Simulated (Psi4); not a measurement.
C2H3O2 (SMILES [CH2-]OC=O), charge -1, singlet, at the geometry of the source list (a gas-phase anion, which may not be bound at this level); SVWN/6-311G** (Psi4).

The Psi4 input:
```
memory 2 GB

molecule {
-1 1
C    -1.05528800   -0.06733800    0.00000000
O    -0.83509800   -1.26168100    0.00000000
O    -0.12407900    0.90336900    0.00000000
H    -2.05243900    0.39112600    0.00000000
C     1.23282000    0.41381500    0.00000000
H     1.41704200   -0.18964400    0.88939700
H     1.41704200   -0.18964400   -0.88939700
}

set {
  basis 6-311g**
}

energy('svwn')
print_variables()
```

**Question.** Predict the main parts of the log of this Psi4 run.

**Answer.** 
```
   => Loading Basis Set <=

    Name: 6-311G**
    Role: ORBITAL
    Keyword: BASIS

         ---------------------------------------------------------
                                   SCF
               by Justin Turney, Rob Parrish, Andy Simmonett
                          and Daniel G. A. Smith
                              RKS Reference
         ---------------------------------------------------------

  ==> Geometry <==

    Molecular point group: cs
    Full point group: Cs

    Geometry (in Angstrom), charge = -1, multiplicity = 1:

       Center              X                  Y                   Z               Mass
    ------------   -----------------  -----------------  -----------------  -----------------
         C           -0.844762442034    -0.040877607178     0.000000000000    12.000000000000
         O           -0.624572442034    -1.235220607178     0.000000000000    15.994914619570
         O            0.086446557966     0.929829392822     0.000000000000    15.994914619570
         H           -1.841913442034     0.417586392822     0.000000000000     1.007825032230
         C            1.443345557966     0.440275392822     0.000000000000    12.000000000000
         H            1.627567557966    -0.163183607178     0.889397000000     1.007825032230
         H            1.627567557966    -0.163183607178    -0.889397000000     1.007825032230

  Running in cs symmetry.

  Rotational constants: A =      0.65832  B =      0.25134  C =      0.18838 [cm^-1]
  Rotational constants: A =  19735.95842  B =   7534.99046  C =   5647.38035 [MHz]
  Nuclear repulsion =  114.081714506359233

  Charge       = -1
  Multiplicity = 1
  Electrons    = 32
  Nalpha       = 16
  Nbeta        = 16

  ==> Algorithm <==

  SCF Algorithm Type is DF.
  DIIS enabled.
  MOM disabled.
  Fractional occupation disabled.
  Guess Type is SAD.
  Energy threshold   = 1.00e-06
  Density threshold  = 1.00e-06
  Integral threshold = 1.00e-12

  ==> Primary Basis <==

  Basis Set: 6-311G**
    Blend: 6-311G**
    Number of shells: 44
    Number of basis functions: 90
    Number of Cartesian functions: 94
    Spherical Harmonics?: true
    Max angular momentum: 2

  ==> DFT Potential <==

   => LibXC <=

    Version 7.1.2
    S. Lehtola, C. Steigemann, M. J. T. Oliveira, and M. A. L. Marques,  SoftwareX 7, 1–5 (2018) (10.1016/j.softx.2017.11.002)

   => Composite Functional: SVWN <=

    Slater exchange
    Vosko, Wilk & Nusair (VWN5_RPA)
[...]
   @DF-RKS iter   7:  -227.29200791923193   -1.97086e-03   2.88928e-04 DIIS/ADIIS
   @DF-RKS iter   8:  -227.29216932385287   -1.61405e-04   5.36778e-05 DIIS
   @DF-RKS iter   9:  -227.29217588657278   -6.56272e-06   7.45952e-06 DIIS
   @DF-RKS iter  10:  -227.29217601633854   -1.29766e-07   1.83665e-06 DIIS
   @DF-RKS iter  11:  -227.29217602477880   -8.44025e-09   3.36607e-07 DIIS
  Energy and wave function converged.

  ==> Post-Iterations <==

   Electrons on quadrature grid:
      Ntotal   =   32.0000236594 ; deviation = 2.366e-05

    Orbital Energies [Eh]
    ---------------------

    Doubly Occupied:

[...]
      13Ap     0.107117

    Virtual:

[...]
    Final Occupation by Irrep:
             Ap   App
    DOCC [    13,    3 ]
    NA   [    13,    3 ]
    NB   [    13,    3 ]

  @DF-RKS Final Energy:  -227.29217602477880

   => Energetics <=

    Nuclear Repulsion Energy =            114.0817145063592335
    One-Electron Energy =                -544.6620291193821686
    Two-Electron Energy =                 231.4118635783202365
    DFT Exchange-Correlation Energy =     -28.1237249900760879
    Empirical Dispersion Energy =           0.0000000000000000
    VV10 Nonlocal Energy =                  0.0000000000000000
    Total Energy =                       -227.2921760247787972

Computation Completed

Properties will be evaluated at   0.000000,   0.000000,   0.000000 [a0]

Properties computed using the SCF density matrix

 Multipole Moments:

 ------------------------------------------------------------------------------------
     Multipole            Electronic (a.u.)      Nuclear  (a.u.)        Total (a.u.)
 ------------------------------------------------------------------------------------

 L = 1.  Multiply by 2.5417464519 to convert [e a0] to [Debye]
 Dipole X            :         -3.1474367            1.3222665           -1.8251702
 Dipole Y            :         -0.5046844            0.0840478           -0.4206366
 Dipole Z            :          0.0000000            0.0000000            0.0000000
 Magnitude           :                                                    1.8730140

 ------------------------------------------------------------------------------------

  Variable Map:
  ----------------------------------------------------------------------------
[...]
  Array Variable Map:
  ----------------------------------------------------------------------------
[...]
[...]
```
